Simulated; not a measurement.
## Computed properties of CuCl

CuCl:
```
CELL_PARAMETERS angstrom
      0.00000     2.71203     2.71203
      2.71203     0.00000     2.71203
      2.71203     2.71203     0.00000
ATOMIC_POSITIONS crystal
  Cu 0.00000 0.00000 0.00000
  Cl 0.75000 0.75000 0.75000
```

Space group F-43m (No. 216), zinc blende; conventional cell a = 5.4241 Å, b = 5.4241 Å, c = 5.4241 Å, α = 90.00°, β = 90.00°, γ = 90.00°.

Method: the unnamed program at the PBE level (PAW). Structure relaxed to zero pressure with the same functional. Other levels are named where they apply.

Cell and energy:

```json
{
 "volume_per_atom": "19.95 Å³",
 "density": "4.12 g/cm³",
 "Formation energy from the elements (no fitted shifts)": "-0.38 eV/atom"
}
```

Electronic structure:

```json
{
  "band_gap": "0.53 eV (direct)",
  "valence_band_maximum": "at Γ",
  "conduction_band_minimum": "at Γ",
  "electron_effective_mass": "0.22 mₑ (isotropic)",
  "Hole effective mass, band 1 of 3 at the edge": "1.6 along [100], 6.6 along [110], 3.2 along [111] (mₑ)",
  "Hole effective mass, band 2 of 3 at the edge": "1.6 along [100], 1.6 along [110], 3.2 along [111] (mₑ)",
  "Hole effective mass, band 3 of 3 at the edge": "0.39 along [100], 0.33 along [110], 0.31 along [111] (mₑ)",
  "HSE06 gap on the PBE cell": "2.36 eV"
}
```

Mechanics:

```json
{
 "Bulk modulus (Birch–Murnaghan fit)": "48.7 GPa",
 "Pressure derivative B′": "5.1",
 "Elastic constants (relaxed ions, GPa)": "C11 = 57.0, C12 = 44.5, C44 = 15.9",
 "mechanical_stability": "stable (all eigenvalues of C positive)",
 "hill_bulk_and_shear_moduli": "48.7 and 10.9 GPa",
 "Young's modulus": "30.5 GPa",
 "Poisson's ratio": "0.40",
 "debye_temperature_from_the_elastic_constants": "202 K",
 "Piezoelectric stress constants (proper, relaxed ions, C/m²)": "e14 = e25 = e36 = -0.43"
}
```

Dielectric response:

```json
{
  "Electronic dielectric constant ε∞ (DFPT)": "5.27",
  "Static dielectric constant ε0 (ions relaxed, cell fixed)": "9.35",
  "Born charges (a third of the trace)": "Cu +1.14, Cl -1.14 e",
  "Largest static χ(2) component": "250 pm/V"
}
```

Phonons:

```json
{
  "Highest zone-centre frequency (without LO–TO term)": "131 cm⁻¹",
  "zone_centre_stability": "no imaginary mode at Γ",
  "dynamical_stability_on_the_path": "stable (no imaginary branch)",
  "zero_point_energy": "23.7 meV/atom",
  "Vibrational entropy at 300 K": "43.9 J/(K·mol of atoms)"
}
```

Charges:

```json
{
 "bader_charges": "Cu +0.60, Cl -0.60 e"
}
```

Measured values beside these (the calculation is for a static lattice, so differences also hold thermal and zero-point effects unless the basis says static lattice):

| quantity | measured | PBE | basis and source |
|---|---|---|---|
| gap (eV) | 3.39 | 0.53; HSE06 2.36 | 0 K or low temperature; 2 K; as given in arXiv:1206.3780 |
| a (Å) | 5.409 | 5.424 | 0 K or low temperature; extrapolated to low temperature; as given in arXiv:1206.3780 |
| B₀ (GPa) | 38.1 | 48.7 | temperature not stated; as given in Abhijith M. Gopakumar, M. K. Gupta, R. Mittal et al., Physical Chemistry Chemical Physics (2017), arXiv:1612.07068 |
| ε∞ | 3.61 | 5.27 | room temperature; as given in Albert Feldman, Deane Horowitz, Journal of the Optical Society of America (1969), doi:10.1364/josa.59.001406 |
| ΔH_f (eV/atom) | -0.71 | -0.38 | room temperature; 298 K; as given in CRC Handbook of Chemistry and Physics, Standard Thermodynamic Properties of Chemical Substances |

The cell was relaxed with PBE under the symmetry of its start. No spin polarisation was allowed. Signs of piezoelectric constants follow the polarity of the cell as given. The references are the lowest solids computed at this level, not always the standard phases (solids in place of the gases).

Potentials: the later of the program's two PAW sets.
